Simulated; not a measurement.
**Si2− (quartet): correlated methods under varied settings**

Aim: run Si2− (quartet) at one geometry under a spread of methods and options, and see what each costs and gives.

The runs use an electronic-structure code, Gaussian basis; the settings change from run to run.

12 further runs of the same task are left out: 6 that didn't finish, 6 set aside as unsound or not needed.

**1. The system**

The geometry is a PBE0/def2-TZVPD stationary point (not a proven minimum).

2 atoms, charge -1, spin multiplicity 4.

Atoms are counted from 1 here; the program's logs count them from 0.

Bond lengths: Si1–Si2 2.398 Å.

**2. MP2 on ROHF/def2-SVPD**

File in.yaml:

```yaml
crystal:
  periodic: [false, false, false]
  atoms:
    - {symbol: Si, position_ang: [0.000000, 0.000000, 0.000000]}
    - {symbol: Si, position_ang: [0.000000, 0.000000, 2.397800]}
basis:
  gaussian: {orbitals: def2-SVPD}
total_charge: -1
magnetization: {spin_polarized: false, initial_magnetization: 3}
correlation: {method: mp2, electrons: outside_noble_gas}
output: {forces: true}
```

Run with:

```console
$ dft run in.yaml --threads 1 --pin off --events-out ev --progress --plain --max-ram 2393MiB
```

Standard output:

```text
Functional definition: HF
  name "HF"
  cite "Fock, Z. Phys. 61, 126 (1930) doi:10.1007/BF01340294"
  parent pbe
  exchange = exact_x
  correlation = 0
460 factors; integrals over basis functions are off by at most 9.9e-4 eV
mean field evaluation 1: about -15715.4805 eV, gradient 1.0e1 eV
mean field evaluation 2: about -15715.4826 eV, gradient 1.0e1 eV
mean field evaluation 4: about -15716.4946 eV, gradient 1.1e0 eV
mean field evaluation 8: about -15716.5103 eV, gradient 3.4e-4 eV
mean field evaluation 16: about -15716.5103 eV, gradient 1.6e-6 eV
mean field evaluation 32: about -15715.9317 eV, gradient 4.5e-1 eV
mean field evaluation 64: about -15715.8767 eV, gradient 5.6e-4 eV
mean field -15716.51033002 eV, -577.5711015949 hartree, gradient 2.1e-6 eV, S^2 3.750000; 13 other end points of the search recorded, 0 dependent functions left out
mean field evaluation 96: about -15715.6007 eV, gradient 8.1e0 eV
mean field evaluation 128: about -15716.7233 eV, gradient 6.2e-1 eV
mean field evaluation 160: about -15716.7430 eV, gradient 6.7e-2 eV
10 core orbitals not correlated: weight in the atoms' cores, before any rotation towards them, 1.000 or more for the frozen orbitals, at most 0.000 for the correlated occupied ones
reference -15716.51033002 eV, -577.5711015949 hartree; 6, 3 occupied and 32, 35 virtual orbitals, 460 factors
second order -3.78706418 eV of doubles, -0.11962649 eV of singles
the calculation of the forces begins
Total energy: -15720.41702069 eV, -577.7146698291 hartree
Atom 0 at     0.000000     0.000000     0.000000 Å, force     0.000000    -0.000000     0.036694 eV/Å
Atom 1 at     0.000000     0.000000     2.397800 Å, force    -0.000000     0.000000    -0.036694 eV/Å
Dipole moment:    -0.000000    -0.000000    -0.000000 e Å
```

Wall time 2.5 s (1 thread of Arm Neoverse V2, shared host).

**3. MP2 on ROHF/aug-cc-pVDZ**

in.yaml, as its differences from that of step 2:

```diff
@@ -6,3 +6,3 @@
 basis:
-  gaussian: {orbitals: def2-SVPD}
+  gaussian: {orbitals: aug-cc-pVDZ, point_charges: [{charge: 0.50, position_ang: [4.927, -0.569, 0.993]}]}
 total_charge: -1
@@ -10,2 +10,3 @@
 correlation: {method: mp2, electrons: outside_noble_gas}
+accuracy: high
 output: {forces: true}
```

The command is unchanged.

Standard output, cut to the lines that bear on the results:

```text
Functional definition: HF
  name "HF"
  cite "Fock, Z. Phys. 61, 126 (1930) doi:10.1007/BF01340294"
  parent pbe
[...]
944 factors; integrals over basis functions are off by at most 3.5e-9 eV
[...]
mean field -15723.35845061 eV, -577.8227653847 hartree, gradient 5.3e-8 eV, S^2 3.750000; 21 other end points of the search recorded, 0 dependent functions left out
[...]
10 core orbitals not correlated: weight in the atoms' cores, before any rotation towards them, 1.000 or more for the frozen orbitals, at most 0.000 for the correlated occupied ones
reference -15723.35845061 eV, -577.8227653847 hartree; 6, 3 occupied and 38, 41 virtual orbitals, 944 factors
second order -3.88122455 eV of doubles, -0.10775106 eV of singles
[...]
Total energy: -15727.34742621 eV, -577.9693575344 hartree
Atom 0 at     0.000000     0.000000     0.000000 Å, force     0.159278    -0.018394    -0.271347 eV/Å
Atom 1 at     0.000000     0.000000     2.397800 Å, force     0.120271    -0.013890     0.269156 eV/Å
Dipole moment:    -0.341468     0.039435     0.027420 e Å
```

Run time: 10 s. Hardware: 1 thread of Arm Neoverse V2, shared host.

**4. CASSCF(3,10)/6-31++G****

File in.yaml:

```yaml
crystal:
  periodic: [false, false, false]
  atoms:
    - {symbol: Si, position_ang: [0.000000, 0.000000, 0.000000]}
    - {symbol: Si, position_ang: [0.000000, 0.000000, 2.397800]}
basis:
  gaussian: {orbitals: "6-31++G**"}
total_charge: -1
magnetization: {spin_polarized: false, initial_magnetization: 3}
correlation: {active_space: {window: {electrons: 3, orbitals: 10}, states: [{multiplicity: 4, weights: [1, 0.5, 0.5, 0.5]}], root: 0}}
output: {forces: true}
```

The command is unchanged.

Standard output, cut to the lines that bear on the results:

```text
Functional definition: HF
  name "HF"
  cite "Fock, Z. Phys. 61, 126 (1930) doi:10.1007/BF01340294"
  parent pbe
[...]
661 factors; integrals over basis functions are off by at most 1.7e-7 eV
[...]
mean field -15720.86830284 eV, -577.7312541422 hartree, gradient 6.2e-6 eV, S^2 3.750000; 17 other end points of the search recorded, 0 dependent functions left out
reference -15720.86830284 eV, -577.7312541422 hartree; 16, 13 occupied and 30, 33 virtual orbitals, 661 factors
state -15720.94844519 eV, -577.7341993192 hartree
state -15720.93323674 eV, -577.7336404189 hartree
state -15719.02001369 eV, -577.6633307688 hartree
state -15718.87010612 eV, -577.6578217669 hartree
[...]
Total energy: -15720.94844519 eV, -577.7341993192 hartree
Atom 0 at     0.000000     0.000000     0.000000 Å, force     0.000000     0.000000    -0.010315 eV/Å
Atom 1 at     0.000000     0.000000     2.397800 Å, force    -0.000000    -0.000000     0.010315 eV/Å
Dipole moment:     0.000000    -0.000000     0.000000 e Å
```

It took 12 s on 1 thread of Arm Neoverse V2, shared host.

From the report: 120 determinants; active occupations (of the averaged states) 0.98, 0.97, 0.42, 0.22, 0.20, 0.20, 0.00, 0.00, 0.00, 0.00.

**5. CCSDT(Q) on ROHF/cc-pVDZ**

File in.yaml:

```yaml
crystal:
  periodic: [false, false, false]
  atoms:
    - {symbol: Si, position_ang: [0.000000, 0.000000, 0.000000]}
    - {symbol: Si, position_ang: [0.000000, 0.000000, 2.397800]}
basis:
  gaussian: {orbitals: cc-pVDZ}
total_charge: -1
magnetization: {spin_polarized: false, initial_magnetization: 3}
correlation: {method: ccsdt_q, electrons: outside_noble_gas}
scf: {lower_state_search: full}
output: {forces: true}
```

Same command.

Standard output, cut to the lines that bear on the results:

```text
Functional definition: HF
  name "HF"
  cite "Fock, Z. Phys. 61, 126 (1930) doi:10.1007/BF01340294"
  parent pbe
[...]
661 factors; integrals over basis functions are off by at most 9.4e-8 eV
[...]
mean field -15721.53511316 eV, -577.7557589695 hartree, gradient 2.8e-6 eV, S^2 3.750000; 21 other end points of the search recorded, 0 dependent functions left out
[...]
determinant -15721.53511316 eV, -577.7557589695 hartree, with singles and doubles -15726.09221690 eV, -577.9232294431 hartree
determinant -15721.01980641 eV, -577.7368217955 hartree, with singles and doubles -15726.01125969 eV, -577.9202543202 hartree
determinant -15720.41670891 eV, -577.7146583712 hartree, with singles and doubles -15725.40597950 eV, -577.8980106837 hartree
determinant -15718.66211420 eV, -577.6501782051 hartree, with singles and doubles -15723.46773523 eV, -577.8267815205 hartree
[...]
determinant -15721.01980641 eV, -577.7368217955 hartree, with singles and doubles -15726.02067151 eV, -577.9206001984 hartree
10 core orbitals not correlated: weight in the atoms' cores, before any rotation towards them, 1.000 or more for the frozen orbitals, at most 0.000 for the correlated occupied ones
reference -15721.01980641 eV, -577.7368217955 hartree; 6, 3 occupied and 20, 23 virtual orbitals, 661 factors
second order -4.08764883 eV of doubles, -0.11179034 eV of singles
cycle   1  -4.67167614 eV  change   -4.7e-1 eV  update   1.1e-1
[...]
cycle  21  -5.55877734 eV  change   -5.9e-7 eV  update   7.8e-7
perturbative correction -0.12106838 eV, -0.0044491808 hartree
WARN: these amplitudes may be one of several solutions (largest doubles amplitude 0.81, level shift 0.00 eV)
[...]
Total energy: -15726.69965212 eV, -577.9455522757 hartree
Atom 0 at     0.000000     0.000000     0.000000 Å, force    -0.000000    -0.000000    -0.003961 eV/Å
Atom 1 at     0.000000     0.000000     2.397800 Å, force    -0.000000    -0.000000     0.003962 eV/Å
Dipole moment:     0.000000    -0.000000     0.000000 e Å
```

Run time: 37 s. Hardware: 1 thread of Arm Neoverse V2, shared host; peak memory 0.4 GiB.

From the report: correlation -5.6798 eV; T1 0.026; largest double amplitude 0.81. The report flags that the cluster equations may have other roots.

**6. CCSD on ROHF/aug-cc-pVDZ**

File in.yaml:

```yaml
crystal:
  periodic: [false, false, false]
  atoms:
    - {symbol: Si, position_ang: [0.000000, 0.000000, 0.000000]}
    - {symbol: Si, position_ang: [0.000000, 0.000000, 2.397800]}
basis:
  gaussian: {orbitals: aug-cc-pVDZ, fitting: {mean_field: def2-universal-jkfit}}
total_charge: -1
magnetization: {spin_polarized: false, initial_magnetization: 3}
correlation: {method: ccsd, electrons: valence}
output: {forces: true}
```

The command is unchanged.

Standard output, cut to the lines that bear on the results:

```text
Functional definition: HF
  name "HF"
  cite "Fock, Z. Phys. 61, 126 (1930) doi:10.1007/BF01340294"
  parent pbe
[...]
256 factors; integrals over basis functions are off by at most 1.6e-1 eV
[...]
mean field -15721.92797950 eV, -577.7701965412 hartree, gradient 1.1e-6 eV, S^2 3.750000; 30 other end points of the search recorded, 0 dependent functions left out
[...]
determinant -15721.92797950 eV, -577.7701965412 hartree, with singles and doubles -15726.76875659 eV, -577.9480918179 hartree
determinant -15721.40987132 eV, -577.7511564165 hartree, with singles and doubles -15726.63072352 eV, -577.9430191963 hartree
determinant -15720.84621731 eV, -577.7304425140 hartree, with singles and doubles -15726.14567181 eV, -577.9251938747 hartree
determinant -15720.33678910 eV, -577.7117213726 hartree, with singles and doubles -15725.24096263 eV, -577.8919464254 hartree
[...]
determinant -15721.92797950 eV, -577.7701965412 hartree, with singles and doubles -15726.76885467 eV, -577.9480954225 hartree
determinant -15721.40987132 eV, -577.7511564165 hartree, with singles and doubles -15726.63766334 eV, -577.9432742297 hartree
10 core orbitals not correlated: weight in the atoms' cores, before any rotation towards them, 1.000 or more for the frozen orbitals, at most 0.000 for the correlated occupied ones
reference -15721.92797950 eV, -577.7701965412 hartree; 6, 3 occupied and 38, 41 virtual orbitals, 256 factors
second order -3.87893694 eV of doubles, -0.10913116 eV of singles
cycle   1  -4.84087467 eV  change    5.0e-7 eV  update   1.0e-6
[...]
cycle   4  -4.84087421 eV  change   -1.2e-7 eV  update   1.1e-7
[...]
Total energy: -15726.76885371 eV, -577.9480953871 hartree
Atom 0 at     0.000000     0.000000     0.000000 Å, force     0.000000    -0.000000    -0.338240 eV/Å
Atom 1 at     0.000000     0.000000     2.397800 Å, force    -0.000000     0.000000     0.338240 eV/Å
Dipole moment:     0.000000     0.000000    -0.000000 e Å
```

Run time: 14 s. Hardware: 1 thread of Arm Neoverse V2, shared host.

From the report: correlation -4.8409 eV; T1 0.024; largest double amplitude 0.05.

**7. MRCISD+Q(relaxed)(3,5)/STO-3G**

File in.yaml:

```yaml
crystal:
  periodic: [false, false, false]
  atoms:
    - {symbol: Si, position_ang: [0.000000, 0.000000, 0.000000]}
    - {symbol: Si, position_ang: [0.000000, 0.000000, 2.397800]}
basis:
  gaussian: {orbitals: STO-3G}
total_charge: -1
magnetization: {spin_polarized: false, initial_magnetization: 3}
correlation: {method: fic_mrcisd_q_relaxed, electrons: outside_noble_gas, active_space: {window: {electrons: 3, orbitals: 5}}}
scf: {lower_state_search: off}
```

The command is unchanged.

Standard output, cut to the lines that bear on the results:

```text
Functional definition: HF
  name "HF"
  cite "Fock, Z. Phys. 61, 126 (1930) doi:10.1007/BF01340294"
  parent pbe
[...]
188 factors; integrals over basis functions are off by at most 6.7e-6 eV
[...]
mean field -15531.23606737 eV, -570.7623980260 hartree, gradient 6.8e-7 eV, S^2 3.750000; 0 other end points of the search recorded, 0 dependent functions left out
reference -15531.23606737 eV, -570.7623980260 hartree; 16, 13 occupied and 2, 5 virtual orbitals, 188 factors
state -15531.23930259 eV, -570.7625169181 hartree
contracted CI cycle   1: correlation 0.00000000 eV, 0.0000000000 hartree, residual 5.70e0 eV
contracted CI cycle   2: correlation -1.32705985 eV, -0.0487685498 hartree, residual 1.39e0 eV
contracted CI cycle   3: correlation -1.45148829 eV, -0.0533412110 hartree, residual 7.05e-1 eV
contracted CI cycle   4: correlation -1.47842017 eV, -0.0543309392 hartree, residual 2.23e-1 eV
contracted CI cycle   5: correlation -1.48013916 eV, -0.0543941107 hartree, residual 1.19e-1 eV
contracted CI cycle   6: correlation -1.48092271 eV, -0.0544229059 hartree, residual 5.09e-2 eV
contracted CI cycle   7: correlation -1.48105282 eV, -0.0544276872 hartree, residual 2.01e-2 eV
contracted CI cycle   8: correlation -1.48107557 eV, -0.0544285233 hartree, residual 9.19e-3 eV
contracted CI cycle   9: correlation -1.48108202 eV, -0.0544287602 hartree, residual 4.52e-3 eV
contracted CI cycle  10: correlation -1.48108280 eV, -0.0544287889 hartree, residual 2.81e-3 eV
contracted CI cycle  11: correlation -1.48108356 eV, -0.0544288170 hartree, residual 1.46e-3 eV
state -15531.23930259 eV, -570.7625169181 hartree; corrected -15532.83431893 eV, -570.8211326873 hartree
Total energy: -15532.83431893 eV, -570.8211326873 hartree
Checks for a lower state left out: stability, starts, cluster_reference, orbital_swaps, neighbouring_geometries, increment
```

Wall time 0.33 s (1 thread of Arm Neoverse V2, shared host).

From the report: 4 determinants; active occupations 1.00, 1.00, 1.00, 0.00, 0.00.

**8. MP2 on UHF/6-31G**

File in.yaml:

```yaml
crystal:
  periodic: [false, false, false]
  atoms:
    - {symbol: Si, position_ang: [0.000000, 0.000000, 0.000000]}
    - {symbol: Si, position_ang: [0.000000, 0.000000, 2.397800]}
basis:
  gaussian: {orbitals: 6-31G}
total_charge: -1
magnetization: {spin_polarized: true, initial_magnetization: 3}
correlation: {method: mp2, electrons: outside_noble_gas}
output: {forces: true}
```

Launched as before.

Standard output, cut to the lines that bear on the results:

```text
Functional definition: HF
  name "HF"
  cite "Fock, Z. Phys. 61, 126 (1930) doi:10.1007/BF01340294"
  parent pbe
[...]
280 factors; integrals over basis functions are off by at most 1.7e-4 eV
[...]
mean field -15720.10784060 eV, -577.7033076703 hartree, gradient 1.2e-6 eV, S^2 3.761527; 20 other end points of the search recorded, 0 dependent functions left out
10 core orbitals not correlated: weight in the atoms' cores, before any rotation towards them, 1.000 or more for the frozen orbitals, at most 0.000 for the correlated occupied ones
reference -15720.10784060 eV, -577.7033076703 hartree; 6, 3 occupied and 10, 13 virtual orbitals, 280 factors
second order -1.53332611 eV of doubles, -0.00000000 eV of singles
[...]
Total energy: -15721.64116671 eV, -577.7596563654 hartree
Atom 0 at     0.000000     0.000000     0.000000 Å, force     0.000000    -0.000000    -1.330206 eV/Å
Atom 1 at     0.000000     0.000000     2.397800 Å, force    -0.000000     0.000000     1.330206 eV/Å
Dipole moment:    -0.000000     0.000000     0.000000 e Å
```

Run time: 0.81 s. Hardware: 1 thread of Arm Neoverse V2, shared host.

From the report: ⟨S²⟩ of the determinant 3.762 (pure quartet: 3.75).

**9. BCCD(T)/def2-SVP**

File in.yaml:

```yaml
crystal:
  periodic: [false, false, false]
  atoms:
    - {symbol: Si, position_ang: [0.000000, 0.000000, 0.000000]}
    - {symbol: Si, position_ang: [0.000000, 0.000000, 2.397800]}
basis:
  gaussian: {orbitals: def2-SVP}
total_charge: -1
magnetization: {spin_polarized: true, initial_magnetization: 3}
hamiltonian: {xc: {name: r2SCAN}}
correlation: {method: bccd_t, electrons: valence, diis_vectors: 4}
accuracy: high
scf: {omitted_lower_state_checks: [cluster_reference]}
```

Same command.

Standard output, cut to the lines that bear on the results:

```text
Functional definition: r2SCAN
  name "r2SCAN"
  cite "Furness, Kaplan, Ning, Perdew & Sun, J. Phys. Chem. Lett. 11, 8208 (2020) doi:10.1021/acs.jpclett.0c02405"
  cite "Furness, Kaplan, Ning, Perdew & Sun, J. Phys. Chem. Lett. 11, 9248 (2020) doi:10.1021/acs.jpclett.0c03077"
  parent r2scan
[...]
548 factors; integrals over basis functions are off by at most 3.8e-9 eV
[...]
mean field -15745.26416050 eV, -578.6277853750 hartree, gradient 6.6e-8 eV, S^2 3.766971; 14 other end points of the search recorded, 0 dependent functions left out
10 core orbitals not correlated: weight in the atoms' cores, before any rotation towards them, 1.000 or more for the frozen orbitals, at most 0.000 for the correlated occupied ones
reference -15716.29344354 eV, -577.5631311639 hartree; 6, 3 occupied and 20, 23 virtual orbitals, 548 factors
second order -3.48331891 eV of doubles, -0.09380392 eV of singles
cycle   1  -4.06627378 eV  change   -4.9e-1 eV  update   7.0e-2
[...]
cycle  24  -4.29487138 eV  change   9.4e-12 eV  update  4.1e-10
perturbative correction -0.17228578 eV, -0.0063313855 hartree
Total energy: -15720.76060070 eV, -577.7272961616 hartree
Checks for a lower state left out: cluster_reference
```

Run time: 41 s. Hardware: 1 thread of Arm Neoverse V2, shared host.

From the report: ⟨S²⟩ of the determinant 3.767 (pure quartet: 3.75); correlation -4.4672 eV; largest double amplitude 0.08.

**10. CASSCF(3,7)/6-31++G****

File in.yaml:

```yaml
crystal:
  periodic: [false, false, false]
  atoms:
    - {symbol: Si, position_ang: [0.000000, 0.000000, 0.000000]}
    - {symbol: Si, position_ang: [0.000000, 0.000000, 2.397800]}
basis:
  gaussian: {orbitals: "6-31++G**"}
total_charge: -1
magnetization: {spin_polarized: false, initial_magnetization: 3}
correlation: {active_space: {window: {electrons: 3, orbitals: 7}}}
scf: {lower_state_search: light}
```

Same command.

Standard output, cut to the lines that bear on the results:

```text
Functional definition: HF
  name "HF"
  cite "Fock, Z. Phys. 61, 126 (1930) doi:10.1007/BF01340294"
  parent pbe
[...]
378 factors; integrals over basis functions are off by at most 1.0e-3 eV
[...]
mean field -15720.86827515 eV, -577.7312531246 hartree, gradient 4.3e-6 eV, S^2 3.750000; 17 other end points of the search recorded, 0 dependent functions left out
reference -15720.86827515 eV, -577.7312531246 hartree; 16, 13 occupied and 30, 33 virtual orbitals, 378 factors
state -15720.97870014 eV, -577.7353111680 hartree
Total energy: -15720.97870014 eV, -577.7353111680 hartree
```

It took 6.5 s on 1 thread of Arm Neoverse V2, shared host.

From the report: 35 determinants; active occupations 1.00, 0.99, 0.99, 0.01, 0.00, 0.00, 0.00.

**11. The runs in one table**

 † marks a result that the program doubts.

```csv
level,correlated,functions,energy (eV),time
MP2 on ROHF/def2-SVPD,outside noble gas,48,-15720.4170,2.5 s
MP2 on ROHF/aug-cc-pVDZ (beside a point charge),outside noble gas,54,-15727.3474,10 s
"CASSCF(3,10)/6-31++G** (lowest root of an average)",,46,-15720.9484,12 s
CCSDT(Q) on ROHF/cc-pVDZ †,outside noble gas,36,-15726.6997,37 s
CCSD on ROHF/aug-cc-pVDZ,valence,54,-15726.7689,14 s
"MRCISD+Q(relaxed)(3,5)/STO-3G",outside noble gas,18,-15532.8343,0.33 s
MP2 on UHF/6-31G,outside noble gas,26,-15721.6412,0.81 s
BCCD(T)/def2-SVP (on r2SCAN orbitals),valence,36,-15720.7606,41 s
"CASSCF(3,7)/6-31++G**",,46,-15720.9787,6.5 s
```

**12. Outcome**

| quantity | value |
| --- | --- |
| runs | 9 |
| quickest | MRCISD+Q(relaxed)(3,5)/STO-3G, 0.33 s |
| slowest | BCCD(T)/def2-SVP (on r2SCAN orbitals), 41 s |

**Reading.** Total energies in different bases, with other cores or another treatment of relativity can't be set against each other. BCCD(T)/def2-SVP (on r2SCAN orbitals) took 123 times as long as MRCISD+Q(relaxed)(3,5)/STO-3G; the jobs differ in more than the method.
